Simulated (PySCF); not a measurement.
# C2H6O (dimethyl ether) at HF/ma-def2-SVP

Wanted: a geometry optimisation of C2H6O (dimethyl ether). 

Program for the calculation: PySCF 2.14.0.

1 further run of the same task is left out (set aside as unsound or not needed).

**The experiment to reproduce.**

From NIST CCCBDB, for the gas: dipole moment 1.3 D.

The runs below are set against these values where they give the same quantity.

### Step 1. The system as given

C2H6O: 9 atoms, total charge 0, spin state singlet. As SMILES, `COC`. The shape is that of a PBE0-D4/def2-TZVP optimisation. The run starts from this shape.

Bond lengths: C1–O2 1.399 Å, O2–C3 1.399 Å, C1–H4 1.100 Å, C1–H5 1.090 Å, C1–H6 1.100 Å, C3–H7 1.100 Å, C3–H8 1.090 Å, C3–H9 1.100 Å. Some angles: C1–O2–C3 112.1°, O2–C1–H4 111.6°, O2–C1–H5 107.7°, O2–C1–H6 111.6°, O2–C3–H7 111.6°, O2–C3–H8 107.7°, O2–C3–H9 111.6°, H4–C1–H5 108.9°, H4–C1–H6 108.2°, H5–C1–H6 108.9°.

### Step 2. A geometry optimisation at HF/ma-def2-SVP

Input file calc.py:

```python
from pyscf import gto
from pyscf.geomopt.geometric_solver import kernel as optimise

molecule = gto.M(
    atom='''
C     -0.780816     1.649107    -1.219497
O      1.064634    -0.241564    -1.126239
C      0.905273    -1.677340     1.087840
H     -2.697868     0.848487    -1.168210
H     -0.535038     2.677969    -2.987638
H     -0.591352     2.980268     0.365057
H     -0.932561    -2.634278     1.247049
H      2.394132    -3.100039     1.020622
H      1.173596    -0.502629     2.780997
''',
    basis='ma-def2-svp',
    unit='bohr',
    verbose=3,
    max_memory=1860,
)

mf = molecule.RHF()
mf.conv_tol = 1e-10
converged, mol_eq = optimise(mf, maxsteps=60, convergence_set='GAU_TIGHT')
print('converged:', converged)
print(mol_eq.tostring())

mf.reset(mol_eq)
molecule = mol_eq
mf.kernel()
if not mf.converged:
    mf = mf.newton().run(mf.mo_coeff, mf.mo_occ)
e_final = mf.e_tot
print(f'total energy: {e_final:.8f} hartree')
```

On the command line:

```
$ OMP_NUM_THREADS=1 python calc.py
```

Log:

```text
convergence_set           GAU_TIGHT
maxiter                   60
----------------------------------------------------------
Custom engine selected.
Bonds will be generated from interatomic distances less than 1.20 times sum of covalent radii
27 internal coordinates being used (instead of 27 Cartesians)
Internal coordinate system (atoms numbered from 1):
Distance 1-2
Distance 1-4
Distance 1-5
Distance 1-6
Distance 2-3
Distance 3-7
Distance 3-8
Distance 3-9
Angle 2-1-4
Angle 2-1-5
Angle 2-1-6
Angle 4-1-5
Angle 4-1-6
Angle 5-1-6
Angle 1-2-3
Angle 2-3-7
Angle 2-3-8
Angle 2-3-9
Angle 7-3-8
Angle 7-3-9
Angle 8-3-9
Dihedral 4-1-2-3
Dihedral 5-1-2-3
Dihedral 6-1-2-3
Dihedral 1-2-3-7
Dihedral 1-2-3-8
Dihedral 1-2-3-9
Translation-X 1-9
Translation-Y 1-9
Translation-Z 1-9
Rotation-A 1-9
Rotation-B 1-9
Rotation-C 1-9
> ===== Optimization Info: ====
> Job type: Energy minimization
> Maximum number of optimization cycles: 60
> Initial / maximum trust radius (Angstrom): 0.100 / 0.300
> Convergence Criteria:
> Will converge when all 5 criteria are reached:
>  |Delta-E| < 1.00e-06
>  RMS-Grad  < 1.00e-05
>  Max-Grad  < 1.50e-05
>  RMS-Disp  < 4.00e-05
>  Max-Disp  < 6.00e-05
> === End Optimization Info ===

[... 8 lines left out ...]
converged SCF energy = -153.94063470691
[... 9 lines left out ...]
Step    0 : Gradient = 7.853e-03/2.055e-02 (rms/max) Energy = -153.9406347069
[... 10 lines left out ...]
converged SCF energy = -153.941266168891
[... 20 lines left out ...]
converged SCF energy = -153.941308962826
[... 20 lines left out ...]
converged SCF energy = -153.941313916141
[... 20 lines left out ...]
converged SCF energy = -153.941313948417
[... 20 lines left out ...]
converged SCF energy = -153.941313950956
[... 12 lines left out ...]
Geometry optimization cycle 7
Cartesian coordinates (Angstrom)
 Atom        New coordinates             dX        dY        dZ
   C  -0.418295   0.880277  -0.648945    0.000000 -0.000002 -0.000001
   O   0.534396  -0.121288  -0.565367    0.000000 -0.000002 -0.000003
   C   0.481378  -0.894597   0.582204    0.000001  0.000001 -0.000001
[... 5 lines of this table left out ...]
   H   0.632847  -0.286720   1.483149    0.000006  0.000005 -0.000003
converged SCF energy = -153.941313950967
--------------- RHF_Scanner gradients ---------------
         x                y                z
0 C    -0.0000000029    -0.0000001067     0.0000000468
1 O     0.0000002755     0.0000001072    -0.0000000460
2 C    -0.0000001797    -0.0000000454    -0.0000001341
[... 5 lines of this table left out ...]
8 H     0.0000000011     0.0000000399     0.0000000492
----------------------------------------------
cycle 7: E = -153.941313951  dE = -1.12834e-11  norm(grad) = 4.50797e-07
Step    6 : Displace = 6.832e-06/1.121e-05 (rms/max) Trust = 3.000e-01 (=) Grad = 1.503e-07/2.992e-07 (rms/max) E (change) = -153.9413139510 (-1.128e-11) Quality = 1.204
Hessian Eigenvalues: 2.28884e-02 2.30000e-02 5.00000e-02 ... 3.52101e-01 4.57914e-01 4.75518e-01
Converged! =D

converged: True
C          -0.41829480        0.88027715       -0.64894517
O           0.53439554       -0.12128755       -0.56536653
C           0.48137797       -0.89459659        0.58220412
[... 5 lines of this table left out ...]
H           0.63284706       -0.28671995        1.48314868
converged SCF energy = -153.941313950969
total energy: -153.94131395 hartree
```

It took 21 s on 1 thread of Arm Neoverse N1, shared host; peak memory 0.15 GiB.

Steps, from the record of the run:

```tsv
step	energy from the first frame kept (eV)	largest force (eV/Å)
0	0.0000	1.0565
1	-0.0172	0.2266
2	-0.0183	0.0482
3	-0.0185	0.0038
4	-0.0185	0.0010
5	-0.0185	0.0000
6	-0.0185	0.0000
```

After the run. Bond lengths: C1–O2 1.385 Å, O2–C3 1.385 Å, C1–H4 1.097 Å, C1–H5 1.089 Å, C1–H6 1.097 Å, C3–H7 1.097 Å, C3–H8 1.089 Å, C3–H9 1.097 Å. Some angles: C1–O2–C3 115.3°, O2–C1–H4 111.5°, O2–C1–H5 107.9°, O2–C1–H6 111.5°, O2–C3–H7 111.5°, O2–C3–H8 107.9°, O2–C3–H9 111.5°, H4–C1–H5 108.7°, H4–C1–H6 108.4°, H5–C1–H6 108.7°.

### Step 3. Outcome

Level: HF/ma-def2-SVP.

| quantity | value |
| --- | --- |
| total energy at the end | -153.94131 Eh |
| dipole moment | 1.55 D |
| HOMO energy | -11.59 eV |
| LUMO energy | 2.21 eV |
| HOMO–LUMO gap | 13.80 eV |

In words: At the final geometry: Bond lengths: C1–O2 1.385 Å, O2–C3 1.385 Å, C1–H4 1.097 Å, C1–H5 1.089 Å, C1–H6 1.097 Å, C3–H7 1.097 Å, C3–H8 1.089 Å, C3–H9 1.097 Å. Some angles: C1–O2–C3 115.3°, O2–C1–H4 111.5°, O2–C1–H5 107.9°, O2–C1–H6 111.5°, O2–C3–H7 111.5°, O2–C3–H8 107.9°, O2–C3–H9 111.5°, H4–C1–H5 108.7°, H4–C1–H6 108.4°, H5–C1–H6 108.7°. The optimisation took 6 steps and changed the energy by -0.018 eV. Experiment gives 1.30 D for the dipole moment (NIST CCCBDB), so the computed value is 0.25 D (19 %) too high.
